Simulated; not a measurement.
Question: Na (bcc (W type), space group No. 229) is relaxed with LDA in a plane-wave PAW code. What lattice parameters of the conventional cell result?

Answer: a = 4.053 Å.

Measured, for comparison: a (Å) 4.214 [static lattice; 0 K; as given in Daniel Mejia-Rodriguez, S. B. Trickey, Physical review. B. (2018), arXiv:1807.09216] against 4.053. The calculation is for a static lattice.

Space group Im-3m (bcc (W type)). Symmetry was held in the LDA relaxation; phonons on a q-mesh show no instability.

Potentials: the earlier of the program's two PAW sets. The files were generated under PBE; for other functionals the program regenerates the frozen cores, and for LDA and PBEsol the local potential too.
